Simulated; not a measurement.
Band gap of fluorite BaF₂: levels of theory against measurement

Reference value: 10.5 eV (measured, temperature not stated, no zero-point or thermal correction; as tabulated in Aguado et al. (1999), arXiv:cond-mat/9901145).

### Question
What do LDA, PBE, r²SCAN+SOC, HSE06+SOC, Hartree–Fock, G0W0@HSE06, G0W0@PBE+SOC give, and how far is each from the reference?

### Answer

| level (code) | value (eV) | difference (eV) |
|---|---|---|
| LDA | 6.45 | -4.05 |
| PBE | 6.83 | -3.67 |
| r²SCAN+SOC | 7.39 | -3.11 |
| HSE06+SOC | 8.73 | -1.77 |
| Hartree–Fock | 17.64 | +7.14 |
| G0W0@HSE06 | 11.03 | +0.53 |
| G0W0@PBE+SOC | 10.08 | -0.42 |

Once the reference is moved by up to 0.74 eV (a margin picked here for doubts on the reference and the settings, and for temperature and zero-point motion) and values within 0.03 eV count as equal, the nearest can be G0W0@PBE+SOC (-0.42 eV) or G0W0@HSE06 (+0.53 eV). Among them Hartree–Fock (+7.14 eV) misses by most.

Semilocal Kohn–Sham gaps run low as a rule, and all computed gaps are for a static lattice, while measured ones hold electron–phonon shifts unless said otherwise. Spin–orbit coupling is included only where a level's name says +SOC; with heavier elements it mostly lowers gaps and can invert bands.  G0W0@HSE06: GW on a hybrid start was not checked against another program. G0W0@HSE06, G0W0@PBE+SOC: the correction to the complete basis was taken at k points off the band edges. G0W0@PBE+SOC: spin–orbit coupling enters as the shift of the gap found with a semilocal functional. Values are at the measured cell. Cutoffs and k meshes differ between the levels. The program's density-functional and Hartree–Fock values are scalar-relativistic unless marked +SOC, with PAW data made under PBE.

Differences are worked out from the printed values.

The program is a quantum-chemistry and plane-wave code.
